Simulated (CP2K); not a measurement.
# B3LYP/6-31G(d) (spherical functions) run of SCl2O2 (sulfuryl chloride)

Aim: the vertical ionisation energy of SCl2O2 (sulfuryl chloride) at B3LYP/6-31G* (spherical functions), from 2 runs. 

Program for the calculation: CP2K 2026.2.

4 further runs of the same task are left out: 3 that didn't finish, 1 set aside as unsound or not needed.

**What was measured.**

From NIST CCCBDB, for the gas: dipole moment 1.81 D.

How close the calculation comes is told below.

## Step 1: The molecule

SCl2O2 has 5 atoms, charge 0, and is taken as a singlet. SMILES: `O=S(=O)(Cl)Cl`. The coordinates come from a PBE0-D4/def2-TZVP relaxation.

Bond lengths: O1–S2 1.415 Å, S2–O3 1.416 Å, S2–Cl4 2.013 Å, S2–Cl5 2.013 Å. Angles: O1–S2–O3 123.0°, O1–S2–Cl4 107.8°, O1–S2–Cl5 107.8°, O3–S2–Cl4 107.8°, O3–S2–Cl5 107.8°, Cl4–S2–Cl5 100.5°.

## Step 2: A single-point energy at B3LYP/6-31G(d) (spherical functions)

Contents of run.inp:

```
&GLOBAL
  PROJECT run
  RUN_TYPE ENERGY
  PRINT_LEVEL MEDIUM
&END

&FORCE_EVAL
  METHOD QS
  &DFT
    BASIS_SET_FILE_NAME ./6_31gs.basis
    POTENTIAL_FILE_NAME POTENTIAL
    CHARGE 0
    MULTIPLICITY 1
    &QS
      METHOD GAPW
      EPS_DEFAULT 1.0E-10
    &END
    &MGRID
      CUTOFF 280
      REL_CUTOFF 50
      NGRIDS 4
    &END
    &POISSON
      PERIODIC NONE
      POISSON_SOLVER MULTIPOLE
    &END
    &SCF
      SCF_GUESS ATOMIC
      EPS_SCF 1.0E-07
      MAX_SCF 150
      ADDED_MOS 5
      &DIAGONALIZATION
        ALGORITHM STANDARD
      &END
      &MIXING
        METHOD DIRECT_P_MIXING
        ALPHA 0.4
      &END
    &END
    &XC
      &XC_FUNCTIONAL
        &HYB_GGA_XC_B3LYP
        &END
      &END
      &HF
        FRACTION 0.2
        &SCREENING
          EPS_SCHWARZ 1.0E-10
          SCREEN_ON_INITIAL_P F
        &END
        &INTERACTION_POTENTIAL
          POTENTIAL_TYPE COULOMB
        &END
        &MEMORY
          MAX_MEMORY 1050
        &END
      &END
    &END
    &PRINT
      &MOMENTS
        PERIODIC F
        REFERENCE COM
        MAX_MOMENT 1
      &END
      &MO ON
        ENERGIES T
        OCCUPATION_NUMBERS T
        NDIGITS 6
        &EACH
          QS_SCF 0
        &END
        ADD_LAST NUMERIC
      &END
      &LOWDIN ON
      &END
      &HIRSHFELD OFF
      &END
    &END
  &END
  &SUBSYS
    &CELL
      ABC [angstrom] 9.2 9.6 9.8
      PERIODIC NONE
    &END
    &COORD
      O      5.723900     5.640700     3.523900
      S      4.789300     5.467200     4.572700
      O      3.476100     5.994100     4.529500
      Cl     4.648200     3.495200     4.950400
      Cl     5.651500     6.104800     6.276100
    &END
    &KIND O
      BASIS_SET 6-31Gs
      POTENTIAL ALL
      LEBEDEV_GRID 194
      RADIAL_GRID 100
    &END
    &KIND S
      BASIS_SET 6-31Gs
      POTENTIAL ALL
      LEBEDEV_GRID 194
      RADIAL_GRID 100
    &END
    &KIND Cl
      BASIS_SET 6-31Gs
      POTENTIAL ALL
      LEBEDEV_GRID 194
      RADIAL_GRID 100
    &END
  &END
&END
```

On the command line:

```console
$ OMP_NUM_THREADS=1 cp2k.psmp -i run.inp -o run.out
```

The log of the run:

```text
CP2K| version string:                                       CP2K version 2026.2
[...]
 GLOBAL| Method name                                                        CP2K
[...]
 GLOBAL| Run type                                                         ENERGY
[...]
 DFT| Spin restricted Kohn-Sham (RKS) calculation                            RKS
 DFT| Multiplicity                                                             1
[...]
 DFT| Charge                                                                   0
[...]
 FUNCTIONAL| HYB_GGA_XC_B3LYP:
[...]
 QS| Method:                                                                GAPW
[...]
 QS| Density cutoff [a.u.]:                                                140.0
[...]
 QS| Relative density cutoff [a.u.]:                                        25.0
[...]
                             - Atoms:                                          5
[...]
                             - Spherical basis functions:                     82
[...]
 Number of electrons:                                                         66
[...]
     1 P_Mix/Diag. 0.40E+00    6.6     0.38256928     -1470.2996421101 -1.47E+03
[...]
    16 DIIS/Diag.  0.16E-06    1.3     0.00000005     -1468.9257426772 -4.55E-13
  *** SCF run converged in    16 steps ***
[...]
  Overlap energy of the core charge distribution:               0.00000393703973
  Self energy of the core charge distribution:               -715.44858537799564
  Core Hamiltonian energy:                                   -771.80153096675053
  Hartree energy:                                             115.58595669689632
  Exchange-correlation energy:                                -13.97670705592497
  Hartree-Fock Exchange energy:                               -19.33657002107526
[...]
                     Mulliken Population Analysis
 #  Atom  Element  Kind  Atomic population                           Net charge
       1     O        1          8.408170                             -0.408170
       2     S        2         15.064811                              0.935189
       3     O        1          8.407739                             -0.407739
       4     Cl       3         17.059029                             -0.059029
       5     Cl       3         17.060251                             -0.060251
 # Total charge                             66.000000                  0.000000
[...]
  Dipole moment [Debye]
    X=  0.4073046E+00 Y= -0.7788212E+00 Z=  0.1187645E+01  Total=      1.4774845
 ENERGY| Total FORCE_EVAL ( QS ) energy [hartree]          -1468.925742677210337
[...]
```

Run time: 27 s. Hardware: 1 thread of Arm Neoverse V1, shared host; peak memory 0.54 GiB.

## Step 3: The doublet cation at the same level

Contents of molecule.xyz:

```xyz
5

O      0.866100     0.300300    -1.246600
S     -0.068500     0.126800    -0.197800
O     -1.381700     0.653700    -0.241000
Cl    -0.209600    -1.845200     0.179900
Cl     0.793700     0.764400     1.505600
```

Contents of mol.inp:

```
&GLOBAL
   PROJECT_NAME mol
   RUN_TYPE ENERGY
   PRINT_LEVEL MEDIUM
&END

&FORCE_EVAL
   METHOD Quickstep
   &DFT
      BASIS_SET_FILE_NAME ./6_31gs.basis
      POTENTIAL_FILE_NAME POTENTIAL
      CHARGE 1
      MULTIPLICITY 2
      UNRESTRICTED_KOHN_SHAM T
      &QS
         METHOD GAPW
         EPS_DEFAULT 1.0E-10
      &END
      &MGRID
         CUTOFF 280
         REL_CUTOFF 50
         NGRIDS 4
      &END
      &POISSON
         PERIODIC NONE
         POISSON_SOLVER MULTIPOLE
      &END
      &SCF
         SCF_GUESS ATOMIC
         EPS_SCF 1.0E-06
         MAX_SCF 40
         &OT ON
            MINIMIZER DIIS
            PRECONDITIONER FULL_ALL
         &END
         &OUTER_SCF
            EPS_SCF 1.0E-06
            MAX_SCF 10
         &END
      &END
      &XC
         &XC_FUNCTIONAL
            &HYB_GGA_XC_B3LYP
            &END
         &END
         &HF
            FRACTION 0.2
            &SCREENING
               EPS_SCHWARZ 1.0E-10
               SCREEN_ON_INITIAL_P F
            &END
            &INTERACTION_POTENTIAL
               POTENTIAL_TYPE COULOMB
            &END
            &MEMORY
               MAX_MEMORY 1050
            &END
         &END
      &END
      &PRINT
         &MOMENTS
            PERIODIC F
            REFERENCE COM
            MAX_MOMENT 1
         &END
         &MO_CUBES
            NLUMO 3
            NHOMO -1
            WRITE_CUBE F
         &END
         &LOWDIN ON
         &END
         &HIRSHFELD OFF
         &END
         &MO_MOLDEN ON
            NDIGITS 8
            NLUMO 3
         &END
      &END
   &END
   &SUBSYS
      &CELL
         ABC [angstrom] 9.2 9.6 9.8
         PERIODIC NONE
      &END
      &TOPOLOGY
         COORD_FILE_NAME molecule.xyz
         COORD_FILE_FORMAT XYZ
         &CENTER_COORDINATES
         &END
      &END
      &KIND O
         BASIS_SET 6-31Gs
         POTENTIAL ALL
         LEBEDEV_GRID 194
         RADIAL_GRID 100
      &END
      &KIND S
         BASIS_SET 6-31Gs
         POTENTIAL ALL
         LEBEDEV_GRID 194
         RADIAL_GRID 100
      &END
      &KIND Cl
         BASIS_SET 6-31Gs
         POTENTIAL ALL
         LEBEDEV_GRID 194
         RADIAL_GRID 100
      &END
   &END
&END
```

On the command line:

```console
$ OMP_NUM_THREADS=1 cp2k.psmp -i mol.inp -o mol.out
```

The log of the run:

```text
CP2K| version string:                                       CP2K version 2026.2
[...]
 GLOBAL| Method name                                                        CP2K
[...]
 GLOBAL| Run type                                                         ENERGY
[...]
 DFT| Spin unrestricted (spin-polarized) Kohn-Sham calculation               UKS
 DFT| Multiplicity                                                             2
[...]
 DFT| Charge                                                                   1
[...]
 FUNCTIONAL| HYB_GGA_XC_B3LYP:
[...]
 QS| Method:                                                                GAPW
[...]
 QS| Density cutoff [a.u.]:                                                140.0
[...]
 QS| Relative density cutoff [a.u.]:                                        25.0
[...]
                             - Atoms:                                          5
[...]
                             - Spherical basis functions:                     82
[...]
 Number of electrons:                                                         33
[...]
     1 OT DIIS     0.15E+00    7.6     0.19472018     -1420.9566052809 -1.42E+03
[...]
    29 OT DIIS     0.15E+00    2.3     0.00000071     -1468.4855475576 -1.90E-09
  *** SCF run converged in    29 steps ***
[...]
  Overlap energy of the core charge distribution:               0.00000393703973
  Self energy of the core charge distribution:               -715.44858537799564
  Core Hamiltonian energy:                                   -772.24322145760607
  Hartree energy:                                             116.05783458616530
  Exchange-correlation energy:                                -13.65091890355094
  Hartree-Fock Exchange energy:                               -19.24520295045408
[...]
                     Mulliken Population Analysis
 #  Atom  Element  Kind  Atomic population (alpha,beta) Net charge  Spin moment
       1     O        1         4.273819     3.937431    -0.211250     0.336388
       2     S        2         7.472602     7.586937     0.940462    -0.114335
       3     O        1         4.274389     3.936552    -0.210941     0.337837
       4     Cl       3         8.490630     8.266369     0.243001     0.224261
       5     Cl       3         8.488560     8.272711     0.238729     0.215848
 # Total charge and spin       33.000000    32.000000     1.000000     1.000000
[...]
  Dipole moment [Debye]
    X=  0.3424172E+00 Y= -0.7004007E+00 Z=  0.1024802E+01  Total=      1.2876453
[...]
 HOMO - LUMO gap [eV] :    1.264822
 ENERGY| Total FORCE_EVAL ( QS ) energy [hartree]          -1468.485547557618474
[...]
```

Wall time 2.8 min (1 thread of Arm Neoverse V1, shared host); peak memory 0.65 GiB.

## Step 4: Results

At B3LYP/6-31G* (spherical functions):

| quantity | value |
| --- | --- |
| singlet SCl2O2: total energy | -1468.92574 Eh |
| singlet SCl2O2: dipole moment | 1.48 D |
| singlet SCl2O2: HOMO energy | -9.49 eV |
| singlet SCl2O2: LUMO energy | -3.30 eV |
| singlet SCl2O2: HOMO–LUMO gap | 6.20 eV |
| doublet cation: total energy | -1468.48555 Eh |
| doublet cation: HOMO energy (highest over α and β) | -15.73 eV |
| doublet cation: LUMO energy (lowest over α and β) | -14.46 eV |
| doublet cation: ⟨S²⟩ | 0.759 |
| vertical ionisation energy (to the doublet cation) | 11.978 eV |

**Reading.** Removing an electron at fixed nuclei costs 11.98 eV (276 kcal/mol). −ε(HOMO) before ionisation, 9.49 eV, is 2.48 eV below this ionisation energy. At B3LYP/6-31G*: Experiment gives 1.81 D for the dipole moment (NIST CCCBDB), so the computed value is 0.33 D (18 %) too low.
